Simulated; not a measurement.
# CHAl (singlet): wave-function methods side by side at distance Al1–C2 = 2.022 Å, 6-31G

How much of the correlation energy of CHAl (singlet) does each wave-function method recover here?

Computed with an electronic-structure code, Gaussian basis. Level: 6-31G, core rule «outside noble gas», up to 6 orbitals frozen.

The runs, in order: UHF; CCSD(T) on RHF; CCSD(T) on UHF; BCCD(T) on RHF; CISD; CCSDT(Q) on RHF; CCSDT(Q) on UHF; CCSDTQ on RHF; CCSDTQ on UHF; CASSCF and MRCISD+Q, 2 electrons in 2 orbitals; CASSCF and NEVPT2, 2 electrons in 2 orbitals; CASSCF and MRCISD+Q, 8 electrons in 9 orbitals; CASSCF and MRCISD+Q(relaxed), 8 electrons in 9 orbitals; CASSCF and NEVPT2, 8 electrons in 9 orbitals; Full CI.

21 further runs of the same task are left out: 1 for a known fault of the program, 18 that didn't finish, 2 set aside as unsound or not needed.

**1. What is computed**

The geometry derives from a PBE0/def2-TZVP stationary point (not a proven minimum). One bond is set to the value named and the two fragments are kept rigid.

3 atoms, charge 0, spin multiplicity 1.

Atoms are counted from 1 here; the program's logs count them from 0.

Bond lengths: Al1–C2 2.022 Å, C2–H3 1.096 Å. Angles: Al1–C2–H3 134.6°.

In the tables R marks a restricted determinant and U an unrestricted one; 'valence' is the active space of 8 electrons in 9 orbitals; 'pair' is the active space of 2 electrons in 2 orbitals; energies count from the table's Hartree-Fock row.

**2. UHF**

Input file in.yaml:

```yaml
crystal:
  periodic: [false, false, false]
  atoms:
    - {symbol: Al, position_ang: [0.000000, 0.038466, 0.676665]}
    - {symbol: C, position_ang: [0.000000, -0.134823, -1.337896]}
    - {symbol: H, position_ang: [0.000000, 0.576873, -2.171147]}
basis:
  gaussian: {orbitals: 6-31G}
magnetization: {spin_polarized: true, initial_magnetization: 0}
hamiltonian: {xc: hf}
output: {orbitals: {seedname: orbitals}}
```

On the command line:

```console
dft run in.yaml --threads 1 --pin off --events-out ev --progress --plain --max-ram 2393MiB
```

The program printed:

```text
Functional definition: HF
  name "HF"
  cite "Fock, Z. Phys. 61, 126 (1930) doi:10.1007/BF01340294"
  parent pbe
  exchange = exact_x
  correlation = 0
297 factors; integrals over basis functions are off by at most 2.7e-4 eV
mean field evaluation 1: about -7620.2719 eV, gradient 1.5e1 eV
mean field evaluation 2: about -7620.2725 eV, gradient 1.5e1 eV
mean field evaluation 4: about -7622.7105 eV, gradient 2.2e0 eV
mean field evaluation 8: about -7622.9736 eV, gradient 1.6e-1 eV
mean field evaluation 16: about -7623.0131 eV, gradient 3.9e-1 eV
mean field evaluation 32: about -7624.4013 eV, gradient 2.0e0 eV
mean field evaluation 64: about -7624.5211 eV, gradient 4.7e-2 eV
mean field evaluation 96: about -7624.4094 eV, gradient 7.2e-1 eV
mean field evaluation 128: about -7624.5136 eV, gradient 3.5e-1 eV
mean field evaluation 160: about -7620.9625 eV, gradient 7.7e0 eV
mean field evaluation 192: about -7620.8100 eV, gradient 7.9e0 eV
mean field evaluation 224: about -7622.9746 eV, gradient 1.1e-3 eV
mean field -7624.53836244 eV, -280.1966167219 hartree, gradient 9.2e-6 eV, S^2 1.145335; 12 other end points of the search recorded, 0 dependent functions left out
reference -7624.53836244 eV, -280.1966167219 hartree; 10, 10 occupied and 14, 14 virtual orbitals, 297 factors
Total energy: -7624.53836244 eV, -280.1966167219 hartree
```

Wall time 1.4 s (1 thread of Arm Neoverse N1, shared host).

From the report: ⟨S²⟩ of the determinant 1.145 (pure singlet: 0.00). The determinant is far from a pure spin state, so its energy mixes those of several spin states (harmless only where they are near-degenerate, as at dissociation).

The unrestricted solution breaks the spin symmetry, so the restricted determinant is unstable here.

**3. CCSD(T) on RHF**

in.yaml: that of step 2 with these lines changed.

```diff
@@ -8,4 +8,3 @@
   gaussian: {orbitals: 6-31G}
-magnetization: {spin_polarized: true, initial_magnetization: 0}
-hamiltonian: {xc: hf}
-output: {orbitals: {seedname: orbitals}}
+magnetization: {spin_polarized: false}
+correlation: {method: ccsd_t, electrons: outside_noble_gas}
```

Launched as before.

The program printed (excerpt; [...] marks lines left out):

```text
Functional definition: HF
  name "HF"
  cite "Fock, Z. Phys. 61, 126 (1930) doi:10.1007/BF01340294"
  parent pbe
[...]
297 factors; integrals over basis functions are off by at most 2.7e-4 eV
[...]
mean field -7623.27650292 eV, -280.1502442401 hartree, gradient 1.7e-6 eV, S^2 0.000000; 8 other end points of the search recorded, 0 dependent functions left out; unrestricted orbitals would lower it
[...]
determinant -7623.27650292 eV, -280.1502442401 hartree, with singles and doubles -7626.50762594 eV, -280.2689858209 hartree
determinant -7622.97462846 eV, -280.1391505582 hartree, with singles and doubles -7626.77066516 eV, -280.2786523337 hartree
determinant -7623.27650292 eV, -280.1502442401 hartree, with singles and doubles -7626.53599599 eV, -280.2700284009 hartree
determinant -7622.97462846 eV, -280.1391505582 hartree, with singles and doubles -7626.81377639 eV, -280.2802366421 hartree
[...]
unrestricted determinant -7624.53836243 eV, -280.1966167215 hartree, S^2 1.1453
6 core orbitals not correlated: weight in the atoms' cores, before any rotation towards them, 1.000 or more for the frozen orbitals, at most 0.000 for the correlated occupied ones
reference -7622.97462846 eV, -280.1391505582 hartree; 4, 4 occupied and 14, 14 virtual orbitals, 297 factors
second order -2.69122847 eV of doubles, -0.00000000 eV of singles
cycle   1  -3.83914855 eV  change   -6.2e-7 eV  update   4.8e-6
[...]
cycle   5  -3.83913295 eV  change    4.1e-6 eV  update   1.2e-6
perturbative correction -0.26594123 eV, -0.0097731599 hartree
Total energy: -7627.07970264 eV, -280.2900092518 hartree
```

Wall time 1.4 s (1 thread of Arm Neoverse N1, shared host).

From the report: correlation -4.1051 eV; T1 0.104; largest double amplitude 0.18.

**4. CCSD(T) on UHF**

in.yaml: that of step 3 with these lines changed.

```diff
@@ -8,3 +8,3 @@
   gaussian: {orbitals: 6-31G}
-magnetization: {spin_polarized: false}
+magnetization: {spin_polarized: true, initial_magnetization: 0}
 correlation: {method: ccsd_t, electrons: outside_noble_gas}
```

Launched as before.

The program printed (excerpt; [...] marks lines left out):

```text
Functional definition: HF
  name "HF"
  cite "Fock, Z. Phys. 61, 126 (1930) doi:10.1007/BF01340294"
  parent pbe
[...]
297 factors; integrals over basis functions are off by at most 2.7e-4 eV
[...]
mean field -7624.53836244 eV, -280.1966167219 hartree, gradient 2.4e-6 eV, S^2 1.145335; 23 other end points of the search recorded, 0 dependent functions left out
determinant -7624.53836244 eV, -280.1966167219 hartree, with singles and doubles -7627.60777650 eV, -280.3094156083 hartree
determinant -7624.51333629 eV, -280.1956970281 hartree, with singles and doubles -7627.61436897 eV, -280.3096578770 hartree
determinant -7623.94398922 eV, -280.1747739091 hartree, with singles and doubles -7626.65698052 eV, -280.2744745004 hartree
determinant -7623.90395140 eV, -280.1733025464 hartree, with singles and doubles -7626.65639697 eV, -280.2744530551 hartree
[...]
determinant -7624.51333629 eV, -280.1956970281 hartree, with singles and doubles -7627.74673550 eV, -280.3145222571 hartree
determinant -7623.46167993 eV, -280.1570493694 hartree, with singles and doubles -7627.63122634 eV, -280.3102773739 hartree
6 core orbitals not correlated: weight in the atoms' cores, before any rotation towards them, 1.000 or more for the frozen orbitals, at most 0.000 for the correlated occupied ones
reference -7624.51333629 eV, -280.1956970281 hartree; 4, 4 occupied and 14, 14 virtual orbitals, 297 factors
second order -2.11810110 eV of doubles, -0.00000000 eV of singles
cycle   1  -3.23340240 eV  change   -3.2e-6 eV  update   5.2e-6
[...]
cycle   4  -3.23341520 eV  change   -1.9e-6 eV  update   1.3e-6
perturbative correction -0.22494966 eV, -0.0082667477 hartree
WARN: the results are in doubt because among natural orbitals full CI differs from the method by +1.038 eV
Total energy: -7627.97170116 eV, -280.3227895928 hartree
In doubt: among natural orbitals full CI differs from the method by +1.038 eV
```

Wall time 5.5 s (1 thread of Arm Neoverse N1, shared host).

From the report: ⟨S²⟩ of the determinant 1.137 (pure singlet: 0.00); correlation -3.4584 eV; T1 0.041; largest double amplitude 0.20. The determinant is far from a pure spin state, so its energy mixes those of several spin states (harmless only where they are near-degenerate, as at dissociation). Mind the lines of doubt at the end of the log.

**5. BCCD(T) on RHF**

in.yaml: that of step 4 with these lines changed.

```diff
@@ -8,3 +8,3 @@
   gaussian: {orbitals: 6-31G}
-magnetization: {spin_polarized: true, initial_magnetization: 0}
-correlation: {method: ccsd_t, electrons: outside_noble_gas}
+magnetization: {spin_polarized: false}
+correlation: {method: bccd_t, electrons: outside_noble_gas}
```

Launched as before.

The program printed (excerpt; [...] marks lines left out):

```text
Functional definition: HF
  name "HF"
  cite "Fock, Z. Phys. 61, 126 (1930) doi:10.1007/BF01340294"
  parent pbe
[...]
297 factors; integrals over basis functions are off by at most 2.7e-4 eV
[...]
mean field -7623.27650292 eV, -280.1502442401 hartree, gradient 1.7e-6 eV, S^2 0.000000; 8 other end points of the search recorded, 0 dependent functions left out; unrestricted orbitals would lower it
[...]
determinant -7623.27650292 eV, -280.1502442401 hartree, with singles and doubles -7626.50762594 eV, -280.2689858209 hartree
determinant -7622.97462846 eV, -280.1391505582 hartree, with singles and doubles -7626.77066516 eV, -280.2786523337 hartree
determinant -7623.27650292 eV, -280.1502442401 hartree, with singles and doubles -7626.53599599 eV, -280.2700284009 hartree
determinant -7622.97462846 eV, -280.1391505582 hartree, with singles and doubles -7626.81377639 eV, -280.2802366421 hartree
[...]
unrestricted determinant -7624.53836243 eV, -280.1966167215 hartree, S^2 1.1453
6 core orbitals not correlated: weight in the atoms' cores, before any rotation towards them, 1.000 or more for the frozen orbitals, at most 0.000 for the correlated occupied ones
reference -7622.97462846 eV, -280.1391505582 hartree; 4, 4 occupied and 14, 14 virtual orbitals, 297 factors
second order -2.69122847 eV of doubles, -0.00000000 eV of singles
cycle   1  -3.75066481 eV  change    8.8e-2 eV  update   9.3e-2
[...]
cycle  18  -3.73566618 eV  change   -6.8e-6 eV  update   3.8e-6
perturbative correction -0.33580412 eV, -0.0123405736 hartree
WARN: the results are in doubt because among natural orbitals full CI differs from the method by -0.102 eV
Total energy: -7627.04609876 eV, -280.2887743319 hartree
In doubt: among natural orbitals full CI differs from the method by -0.102 eV
```

Wall time 1.7 s (1 thread of Arm Neoverse N1, shared host).

From the report: correlation -4.0715 eV; largest double amplitude 0.16. The program marks this result as in doubt; its last lines say why.

**6. CISD**

in.yaml: that of step 5 with these lines changed.

```diff
@@ -8,3 +8,2 @@
   gaussian: {orbitals: 6-31G}
-magnetization: {spin_polarized: false}
-correlation: {method: bccd_t, electrons: outside_noble_gas}
+correlation: {active_space: {ras: {orbitals: [4, 0, 14], electrons: 8, max_holes: 2, max_particles: 2}, fixed_orbitals: true}}
```

Launched as before.

The program printed:

```text
Functional definition: HF
  name "HF"
  cite "Fock, Z. Phys. 61, 126 (1930) doi:10.1007/BF01340294"
  parent pbe
  exchange = exact_x
  correlation = 0
297 factors; integrals over basis functions are off by at most 2.7e-4 eV
mean field evaluation 1: about -7620.2719 eV, gradient 2.1e1 eV
mean field evaluation 2: about -7620.2725 eV, gradient 2.1e1 eV
mean field evaluation 4: about -7622.7105 eV, gradient 3.1e0 eV
mean field evaluation 8: about -7622.9736 eV, gradient 2.3e-1 eV
mean field evaluation 16: about -7623.0026 eV, gradient 3.1e-1 eV
mean field evaluation 32: about -7622.9759 eV, gradient 1.2e-1 eV
mean field evaluation 64: about -7622.9745 eV, gradient 1.2e-1 eV
mean field evaluation 96: about -7622.9746 eV, gradient 4.6e-3 eV
mean field -7623.27650292 eV, -280.1502442401 hartree, gradient 1.7e-6 eV, S^2 0.000000; 8 other end points of the search recorded, 0 dependent functions left out
reference -7623.27650292 eV, -280.1502442401 hartree; 10, 10 occupied and 14, 14 virtual orbitals, 297 factors
state -7626.28377668 eV, -280.2607595122 hartree
Total energy: -7626.28377668 eV, -280.2607595122 hartree
```

Run time: 0.81 s. Hardware: 1 thread of Arm Neoverse N1, shared host.

From the report: 2,549 determinants.

**7. CCSDT(Q) on RHF**

in.yaml: that of step 6 with these lines changed.

```diff
@@ -8,2 +8,3 @@
   gaussian: {orbitals: 6-31G}
-correlation: {active_space: {ras: {orbitals: [4, 0, 14], electrons: 8, max_holes: 2, max_particles: 2}, fixed_orbitals: true}}
+magnetization: {spin_polarized: false}
+correlation: {method: ccsdt_q, electrons: outside_noble_gas}
```

Same command.

The program printed (excerpt; [...] marks lines left out):

```text
Functional definition: HF
  name "HF"
  cite "Fock, Z. Phys. 61, 126 (1930) doi:10.1007/BF01340294"
  parent pbe
[...]
506 factors; integrals over basis functions are off by at most 1.2e-7 eV
[...]
mean field -7623.27654859 eV, -280.1502459182 hartree, gradient 1.7e-6 eV, S^2 0.000000; 8 other end points of the search recorded, 0 dependent functions left out; unrestricted orbitals would lower it
[...]
determinant -7623.27654859 eV, -280.1502459182 hartree, with singles and doubles -7626.50768692 eV, -280.2689880616 hartree
determinant -7622.97466175 eV, -280.1391517817 hartree, with singles and doubles -7626.77070358 eV, -280.2786537458 hartree
determinant -7623.27654859 eV, -280.1502459182 hartree, with singles and doubles -7626.53605539 eV, -280.2700305838 hartree
determinant -7622.97466175 eV, -280.1391517817 hartree, with singles and doubles -7626.81381812 eV, -280.2802381760 hartree
[...]
unrestricted determinant -7624.53841179 eV, -280.1966185355 hartree, S^2 1.1453
6 core orbitals not correlated: weight in the atoms' cores, before any rotation towards them, 1.000 or more for the frozen orbitals, at most 0.000 for the correlated occupied ones
reference -7622.97466175 eV, -280.1391517817 hartree; 4, 4 occupied and 14, 14 virtual orbitals, 506 factors
second order -2.69126181 eV of doubles, -0.00000000 eV of singles
cycle   1  -3.13603411 eV  change   -4.4e-1 eV  update   1.2e-1
[...]
cycle  29  -4.15390386 eV  change    7.2e-7 eV  update   7.3e-7
perturbative correction -0.07176312 eV, -0.0026372458 hartree
Total energy: -7627.20032873 eV, -280.2944421787 hartree
```

It took 2.8 s on 1 thread of Arm Neoverse N1, shared host.

From the report: correlation -4.2257 eV; T1 0.127; largest double amplitude 0.22.

**8. CCSDT(Q) on UHF**

in.yaml: that of step 7 with these lines changed.

```diff
@@ -8,3 +8,3 @@
   gaussian: {orbitals: 6-31G}
-magnetization: {spin_polarized: false}
+magnetization: {spin_polarized: true, initial_magnetization: 0}
 correlation: {method: ccsdt_q, electrons: outside_noble_gas}
```

Launched as before.

The program printed (excerpt; [...] marks lines left out):

```text
Functional definition: HF
  name "HF"
  cite "Fock, Z. Phys. 61, 126 (1930) doi:10.1007/BF01340294"
  parent pbe
[...]
506 factors; integrals over basis functions are off by at most 1.2e-7 eV
[...]
mean field -7624.53841179 eV, -280.1966185356 hartree, gradient 2.4e-6 eV, S^2 1.145340; 24 other end points of the search recorded, 0 dependent functions left out
determinant -7624.53841179 eV, -280.1966185356 hartree, with singles and doubles -7627.60783010 eV, -280.3094175779 hartree
determinant -7624.51338460 eV, -280.1956988032 hartree, with singles and doubles -7627.61442377 eV, -280.3096598907 hartree
determinant -7623.94404607 eV, -280.1747759982 hartree, with singles and doubles -7626.65702367 eV, -280.2744760860 hartree
determinant -7623.90400480 eV, -280.1733045085 hartree, with singles and doubles -7626.65644987 eV, -280.2744549991 hartree
[...]
determinant -7624.51338460 eV, -280.1956988032 hartree, with singles and doubles -7627.74678851 eV, -280.3145242052 hartree
determinant -7623.46172860 eV, -280.1570511583 hartree, with singles and doubles -7627.63128386 eV, -280.3102794876 hartree
6 core orbitals not correlated: weight in the atoms' cores, before any rotation towards them, 1.000 or more for the frozen orbitals, at most 0.000 for the correlated occupied ones
reference -7624.51338460 eV, -280.1956988032 hartree; 4, 4 occupied and 14, 14 virtual orbitals, 506 factors
second order -2.11812794 eV of doubles, -0.00000000 eV of singles
cycle   1  -2.55337550 eV  change   -4.4e-1 eV  update   8.7e-2
[...]
cycle  34  -3.64912905 eV  change    3.9e-7 eV  update   5.0e-7
perturbative correction -0.03342036 eV, -0.0012281756 hartree
WARN: the results are in doubt because among natural orbitals full CI differs from the method by +1.158 eV
Total energy: -7628.19593401 eV, -280.3310299981 hartree
In doubt: among natural orbitals full CI differs from the method by +1.158 eV
```

Run time: 11 s. Hardware: 1 thread of Arm Neoverse N1, shared host.

From the report: ⟨S²⟩ of the determinant 1.137 (pure singlet: 0.00); correlation -3.6825 eV; T1 0.047; largest double amplitude 0.35. The determinant is far from a pure spin state, so its energy mixes those of several spin states (harmless only where they are near-degenerate, as at dissociation). Mind the lines of doubt at the end of the log.

**9. CCSDTQ on RHF**

in.yaml: that of step 8 with these lines changed.

```diff
@@ -8,3 +8,3 @@
   gaussian: {orbitals: 6-31G}
-magnetization: {spin_polarized: true, initial_magnetization: 0}
-correlation: {method: ccsdt_q, electrons: outside_noble_gas}
+magnetization: {spin_polarized: false}
+correlation: {method: ccsdtq, electrons: outside_noble_gas}
```

Same command.

The program printed (excerpt; [...] marks lines left out):

```text
Functional definition: HF
  name "HF"
  cite "Fock, Z. Phys. 61, 126 (1930) doi:10.1007/BF01340294"
  parent pbe
[...]
506 factors; integrals over basis functions are off by at most 1.2e-7 eV
[...]
mean field -7623.27654859 eV, -280.1502459182 hartree, gradient 1.7e-6 eV, S^2 0.000000; 8 other end points of the search recorded, 0 dependent functions left out; unrestricted orbitals would lower it
[...]
determinant -7623.27654859 eV, -280.1502459182 hartree, with singles and doubles -7626.50768692 eV, -280.2689880616 hartree
determinant -7622.97466175 eV, -280.1391517817 hartree, with singles and doubles -7626.77070358 eV, -280.2786537458 hartree
determinant -7623.27654859 eV, -280.1502459182 hartree, with singles and doubles -7626.53605539 eV, -280.2700305838 hartree
determinant -7622.97466175 eV, -280.1391517817 hartree, with singles and doubles -7626.81381812 eV, -280.2802381760 hartree
[...]
unrestricted determinant -7624.53841179 eV, -280.1966185355 hartree, S^2 1.1453
6 core orbitals not correlated: weight in the atoms' cores, before any rotation towards them, 1.000 or more for the frozen orbitals, at most 0.000 for the correlated occupied ones
reference -7622.97466175 eV, -280.1391517817 hartree; 4, 4 occupied and 14, 14 virtual orbitals, 506 factors
second order -2.69126181 eV of doubles, -0.00000000 eV of singles
cycle   1  -3.13603387 eV  change   -4.4e-1 eV  update   1.2e-1
[...]
cycle  38  -4.18813213 eV  change    1.6e-8 eV  update   1.9e-7
Total energy: -7627.16279388 eV, -280.2930627986 hartree
```

Run time: 22 s. Hardware: 1 thread of Arm Neoverse N1, shared host.

From the report: correlation -4.1881 eV; T1 0.128; largest double amplitude 0.22.

**10. CCSDTQ on UHF**

in.yaml: that of step 9 with these lines changed.

```diff
@@ -8,3 +8,3 @@
   gaussian: {orbitals: 6-31G}
-magnetization: {spin_polarized: false}
+magnetization: {spin_polarized: true, initial_magnetization: 0}
 correlation: {method: ccsdtq, electrons: outside_noble_gas}
```

The command is unchanged.

The program printed (excerpt; [...] marks lines left out):

```text
Functional definition: HF
  name "HF"
  cite "Fock, Z. Phys. 61, 126 (1930) doi:10.1007/BF01340294"
  parent pbe
[...]
506 factors; integrals over basis functions are off by at most 1.2e-7 eV
[...]
mean field -7624.53841179 eV, -280.1966185356 hartree, gradient 2.4e-6 eV, S^2 1.145340; 24 other end points of the search recorded, 0 dependent functions left out
determinant -7624.53841179 eV, -280.1966185356 hartree, with singles and doubles -7627.60783010 eV, -280.3094175779 hartree
determinant -7624.51338460 eV, -280.1956988032 hartree, with singles and doubles -7627.61442377 eV, -280.3096598907 hartree
determinant -7623.94404607 eV, -280.1747759982 hartree, with singles and doubles -7626.65702367 eV, -280.2744760860 hartree
determinant -7623.90400480 eV, -280.1733045085 hartree, with singles and doubles -7626.65644987 eV, -280.2744549991 hartree
[...]
determinant -7624.53841179 eV, -280.1966185356 hartree, with singles and doubles -7627.74009751 eV, -280.3142783156 hartree
determinant -7624.51338460 eV, -280.1956988032 hartree, with singles and doubles -7627.74678851 eV, -280.3145242052 hartree
determinant -7623.46172860 eV, -280.1570511583 hartree, with singles and doubles -7627.63128386 eV, -280.3102794876 hartree
6 core orbitals not correlated: weight in the atoms' cores, before any rotation towards them, 1.000 or more for the frozen orbitals, at most 0.000 for the correlated occupied ones
reference -7624.51338460 eV, -280.1956988032 hartree; 4, 4 occupied and 14, 14 virtual orbitals, 506 factors
second order -2.11812794 eV of doubles, -0.00000000 eV of singles
cycle   1  -2.55337550 eV  change   -4.4e-1 eV  update   8.7e-2
[...]
cycle  40  -3.67353793 eV  change    1.2e-7 eV  update   3.9e-7
WARN: the results are in doubt because among natural orbitals full CI differs from the method by +1.149 eV
Total energy: -7628.18692253 eV, -280.3306988323 hartree
In doubt: among natural orbitals full CI differs from the method by +1.149 eV
```

Run time: 72 s. Hardware: 1 thread of Arm Neoverse N1, shared host.

From the report: ⟨S²⟩ of the determinant 1.137 (pure singlet: 0.00); correlation -3.6735 eV; T1 0.048; largest double amplitude 0.37. The determinant is far from a pure spin state, so its energy mixes those of several spin states (harmless only where they are near-degenerate, as at dissociation). The program marks this result as in doubt; its last lines say why.

(Continued in part 2 of 2.)
